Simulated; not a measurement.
# Al₂H₃Cl (SMILES [AlH2][AlH][Cl]): one structure at several levels

A test off equilibrium: a structure displaced at random from a GFN2-xTB minimum is computed at several levels, and each is set against CCSD(T).

Program: an electronic-structure code, Gaussian basis. Level of theory: single points in def2-TZVPP. These are calculated values, not measurements.

Correlated methods freeze the cores.

## 1. Starting geometry

SMILES `[AlH2][AlH][Cl]`, 6 atoms, charge 0, spin multiplicity 1.

Atoms are counted from 1 here; the program's logs count them from 0.

Bond lengths: Al1–Al2 2.516 Å, Al1–H4 1.593 Å, Al1–H5 1.571 Å, Al2–Cl3 2.066 Å, Al2–H6 1.607 Å. Angles: Al2–Al1–H4 92.1°, Al2–Al1–H5 141.2°, H4–Al1–H5 126.7°, Al1–Al2–Cl3 154.9°, Al1–Al2–H6 83.1°, Cl3–Al2–H6 121.9°.

As a file:

| atom | x (Å) | y (Å) | z (Å) |
| --- | --- | --- | --- |
| Al1 | -0.9290 | 0.4255 | -0.8577 |
| Al2 | 0.7468 | 0.0257 | 0.9761 |
| Cl3 | 1.7713 | 0.4920 | 2.7086 |
| H4 | -0.6156 | -0.9844 | -1.5297 |
| H5 | -1.9175 | 1.5221 | -1.3940 |
| H6 | 0.9153 | -1.3965 | 0.2468 |

## 2. CCSD(T)/def2-TZVPP

run/in.yaml reads:

```yaml
crystal:
  periodic: [false, false, false]
  atoms:
    - {symbol: Al, position_ang: [-0.929000, 0.425500, -0.857700]}
    - {symbol: Al, position_ang: [0.746800, 0.025700, 0.976100]}
    - {symbol: Cl, position_ang: [1.771300, 0.492000, 2.708600]}
    - {symbol: H, position_ang: [-0.615600, -0.984400, -1.529700]}
    - {symbol: H, position_ang: [-1.917500, 1.522100, -1.394000]}
    - {symbol: H, position_ang: [0.915300, -1.396500, 0.246800]}
basis:
  gaussian: {orbitals: def2-TZVPP}
correlation: {method: ccsd_t}
output: {forces: true}
```

The command line of these runs was not kept.

Standard output:

```text
Functional definition: HF
  name "HF"
  cite "Fock, Z. Phys. 61, 126 (1930) doi:10.1007/BF01340294"
  parent pbe
  exchange = exact_x
  correlation = 0
984 factors; integrals over basis functions are off by at most 1.4e-3 eV
mean field evaluation 1: about -25716.8448 eV, gradient 1.6e1 eV
mean field evaluation 2: about -25716.9740 eV, gradient 1.6e1 eV
mean field evaluation 4: about -25718.2077 eV, gradient 2.1e0 eV
mean field evaluation 8: about -25718.2371 eV, gradient 8.7e-2 eV
mean field evaluation 16: about -25717.9083 eV, gradient 6.0e0 eV
mean field -25718.23718149 eV, -945.1277839727 hartree, gradient 8.1e-6 eV, S^2 0.000000; 0 other end points of the search recorded, 0 dependent functions left out
15 core orbitals not correlated: weight in the atoms' cores, before any rotation towards them, 1.000 or more for the frozen orbitals, at most 0.000 for the correlated occupied ones
reference -25718.23718149 eV, -945.1277839727 hartree; 8, 8 occupied and 145, 145 virtual orbitals, 984 factors
second order -9.34780765 eV of doubles, -0.00000000 eV of singles
cycle   1  -10.27032273 eV  change   -9.2e-1 eV  update   7.8e-2
cycle   2  -10.63505532 eV  change   -3.6e-1 eV  update   2.7e-2
cycle   3  -10.66350585 eV  change   -2.8e-2 eV  update   9.4e-3
cycle   4  -10.65799072 eV  change    5.5e-3 eV  update   3.5e-3
cycle   5  -10.65772212 eV  change    2.7e-4 eV  update   1.1e-3
cycle   6  -10.65771229 eV  change    9.8e-6 eV  update   3.8e-4
cycle   7  -10.65769644 eV  change    1.6e-5 eV  update   1.4e-4
cycle   8  -10.65774363 eV  change   -4.7e-5 eV  update   5.9e-5
cycle   9  -10.65776055 eV  change   -1.7e-5 eV  update   2.1e-5
cycle  10  -10.65775028 eV  change    1.0e-5 eV  update   7.9e-6
cycle  11  -10.65774963 eV  change    6.5e-7 eV  update   3.4e-6
perturbative correction -0.37946612 eV, -0.0139451228 hartree
the calculation of the forces begins
Total energy: -25729.27439725 eV, -945.5333941704 hartree
Atom 0 at    -0.929000     0.425500    -0.857700 Å, force    -0.046111     0.321128    -0.066840 eV/Å
Atom 1 at     0.746800     0.025700     0.976100 Å, force    -0.312240    -0.646684    -0.675387 eV/Å
Atom 2 at     1.771300     0.492000     2.708600 Å, force     0.291553     0.263624     0.534077 eV/Å
Atom 3 at    -0.615600    -0.984400    -1.529700 Å, force    -0.350076     0.150877    -0.277780 eV/Å
Atom 4 at    -1.917500     1.522100    -1.394000 Å, force    -0.180359     0.056320    -0.119777 eV/Å
Atom 5 at     0.915300    -1.396500     0.246800 Å, force     0.597233    -0.145264     0.605707 eV/Å
Dipole moment:    -0.169369     0.176239    -0.097259 e Å
```

Run time: 48 s. Hardware: 4 threads, shared host; peak memory 2.2 GiB.

## 3. PBE0-D4/def2-TZVPP

Changes to run/in.yaml since step 2:

```diff
@@ -11,3 +11,3 @@
   gaussian: {orbitals: def2-TZVPP}
-correlation: {method: ccsd_t}
-output: {forces: true}
+hamiltonian: {xc: pbe0, dispersion: d4}
+output: {forces: true, orbitals: {seedname: orbitals}}
```

The log in run was not kept; the run's report gives a total energy of -25756.083753 eV.

It took 1.9 s on 4 threads, shared host; peak memory 0.36 GiB.

## 4. wB97M-V/def2-TZVPP

Changes to run/in.yaml since step 3:

```diff
@@ -11,3 +11,3 @@
   gaussian: {orbitals: def2-TZVPP}
-hamiltonian: {xc: pbe0, dispersion: d4}
-output: {forces: true, orbitals: {seedname: orbitals}}
+hamiltonian: {xc: {name: wB97M-V}}
+output: {forces: true}
```

The log in run was not kept; the run's report gives a total energy of -25764.613104 eV.

It took 5.5 s on 4 threads, shared host; peak memory 0.44 GiB.

## 5. r2SCAN-D4/def2-TZVPP

Changes to run/in.yaml since step 4:

```diff
@@ -11,3 +11,3 @@
   gaussian: {orbitals: def2-TZVPP}
-hamiltonian: {xc: {name: wB97M-V}}
+hamiltonian: {xc: r2scan, dispersion: d4}
 output: {forces: true}
```

Standard output:

```text
Functional definition: r2SCAN
  name "r2SCAN"
  cite "Furness, Kaplan, Ning, Perdew & Sun, J. Phys. Chem. Lett. 11, 8208 (2020) doi:10.1021/acs.jpclett.0c02405"
  cite "Furness, Kaplan, Ning, Perdew & Sun, J. Phys. Chem. Lett. 11, 9248 (2020) doi:10.1021/acs.jpclett.0c03077"
  parent r2scan
  parameter k0 = 0.174
  parameter k1 = 0.065
  parameter a1 = 4.9479
  exchange = r2scan_x(k0 = k0, k1 = k1, a1 = a1)
  correlation = r2scan_c
1009 factors; their error is unknown
mean field evaluation 1: about -25762.5673 eV, gradient 2.1e1 eV
mean field evaluation 2: about -25763.2419 eV, gradient 1.6e1 eV
mean field evaluation 4: about -25764.0102 eV, gradient 1.1e0 eV
mean field evaluation 8: about -25763.9956 eV, gradient 1.6e-1 eV
mean field -25763.99560349 eV, -946.8093749648 hartree, gradient 7.1e-5 eV, S^2 0.000000; 0 other end points of the search recorded, 0 dependent functions left out
the calculation of the forces begins
reference -25763.99561690 eV, -946.8093754575 hartree; 23, 23 occupied and 145, 145 virtual orbitals, 1009 factors
Total energy: -25764.02015905 eV, -946.8102773649 hartree
Atom 0 at    -0.929000     0.425500    -0.857700 Å, force    -0.010528     0.344495     0.005002 eV/Å
Atom 1 at     0.746800     0.025700     0.976100 Å, force    -0.293577    -0.571252    -0.606423 eV/Å
Atom 2 at     1.771300     0.492000     2.708600 Å, force     0.260074     0.222344     0.464535 eV/Å
Atom 3 at    -0.615600    -0.984400    -1.529700 Å, force    -0.333997     0.114443    -0.287692 eV/Å
Atom 4 at    -1.917500     1.522100    -1.394000 Å, force    -0.227927     0.079235    -0.167352 eV/Å
Atom 5 at     0.915300    -1.396500     0.246800 Å, force     0.605956    -0.189265     0.591930 eV/Å
Dipole moment:    -0.162133     0.153462    -0.103690 e Å
```

Run time: 2.6 s. Hardware: 4 threads, shared host; peak memory 0.21 GiB.

## 6. PBE-D4/def2-TZVPP

Changes to run/in.yaml since step 5:

```diff
@@ -11,3 +11,3 @@
   gaussian: {orbitals: def2-TZVPP}
-hamiltonian: {xc: r2scan, dispersion: d4}
+hamiltonian: {xc: pbe, dispersion: d4}
 output: {forces: true}
```

The log in run was not kept; the run's report gives a total energy of -25753.728073 eV.

Run time: 1.1 s. Hardware: 4 threads, shared host; peak memory 0.19 GiB.

## 7. BLYP-D4/def2-TZVPP

Changes to run/in.yaml since step 6:

```diff
@@ -11,3 +11,3 @@
   gaussian: {orbitals: def2-TZVPP}
-hamiltonian: {xc: pbe, dispersion: d4}
+hamiltonian: {xc: {name: BLYP}, dispersion: d4}
 output: {forces: true}
```

The log in run was not kept; the run's report gives a total energy of -25766.623522 eV.

Run time: 1.2 s. Hardware: 4 threads, shared host; peak memory 0.19 GiB.

## 8. CAM-B3LYP-D4/def2-TZVPP

Changes to run/in.yaml since step 7:

```diff
@@ -11,3 +11,3 @@
   gaussian: {orbitals: def2-TZVPP}
-hamiltonian: {xc: {name: BLYP}, dispersion: d4}
+hamiltonian: {xc: {name: CAM-B3LYP}, dispersion: d4}
 output: {forces: true}
```

The log in run was not kept; the run's report gives a total energy of -25767.118526 eV.

Run time: 2 s. Hardware: 4 threads, shared host; peak memory 0.39 GiB.

## 9. Side by side

| method | RMS force component (eV/Å) | RMS error against CCSD(T) (eV/Å) | angle to CCSD(T) forces (°) | dipole (D) |
| --- | --- | --- | --- | --- |
| CCSD(T) | 0.376 | reference | reference | 1.26 |
| PBE0-D4 | 0.343 | 0.059 | 7.8 | 1.24 |
| wB97M-V | 0.379 | 0.053 | 8.1 | 1.31 |
| r2SCAN-D4 | 0.356 | 0.044 | 6.1 | 1.18 |
| PBE-D4 | 0.378 | 0.110 | 16.7 | 1.14 |
| BLYP-D4 | 0.425 | 0.094 | 11.5 | 1.18 |
| CAM-B3LYP-D4 | 0.370 | 0.057 | 8.7 | 1.32 |

Energy less the free neutral atoms in their ground states at the same level (atoms from separate runs):

Differences are taken before rounding.

| method | rung | energy less atoms (kJ/mol) | from CCSD(T) (kJ/mol) |
| --- | --- | --- | --- |
| PBE-D4 | GGA | -1364.0 | -7.3 |
| BLYP-D4 | GGA | -1348.3 | +8.3 |
| r2SCAN-D4 | meta-GGA | -1397.7 | -41.0 |
| PBE0-D4 | hybrid | -1365.6 | -8.9 |
| CAM-B3LYP-D4 | range-separated hybrid | -1379.8 | -23.1 |
| wB97M-V | range-separated hybrid | -1390.8 | -34.2 |
| Hartree-Fock | wavefunction | -1057.3 | +299.3 |
| MP2 | wavefunction | -1356.3 | +0.3 |
| CCSD | wavefunction | -1341.2 | +15.5 |
| CCSD(T) | wavefunction | -1356.7 | 0 |

Cost and force error (times from a shared host):

| method | time | RMS force error (eV/Å) |
| --- | --- | --- |
| CCSD(T) | 48 s | 0 |
| PBE0-D4 | 1.9 s | 0.059 |
| wB97M-V | 5.5 s | 0.053 |
| r2SCAN-D4 | 2.6 s | 0.044 |
| PBE-D4 | 1.1 s | 0.110 |
| BLYP-D4 | 1.2 s | 0.094 |
| CAM-B3LYP-D4 | 2 s | 0.057 |

## 10. Results

| quantity | value |
| --- | --- |
| energy less free atoms, CCSD(T)/def2-TZVPP | -1356.7 kJ/mol |
| RMS force component | 0.343 to 0.425 eV/Å over the methods |
| RMS force error | PBE0-D4 0.059, wB97M-V 0.053, r2SCAN-D4 0.044, PBE-D4 0.110, BLYP-D4 0.094, CAM-B3LYP-D4 0.057 eV/Å |
| HOMO and LUMO, PBE0-D4 | -6.64 and -2.99 eV |
| T1 diagnostic | 0.010 |

**Reading.** Against CCSD(T) the functionals' energies less atoms differ by -41.0 to +8.3 kJ/mol, PBE-D4 by -7.3 kJ/mol. CCSD(T) in triple zeta still lacks some correlation energy of the bonds, so part of these gaps is its own basis error and they don't rank the functionals. The forces of r2SCAN-D4 come nearest to CCSD(T), those of PBE-D4 are farthest. Frozen-core CCSD(T) forces in triple zeta carry basis errors of their own, and this is one geometry, so small gaps rank nothing.
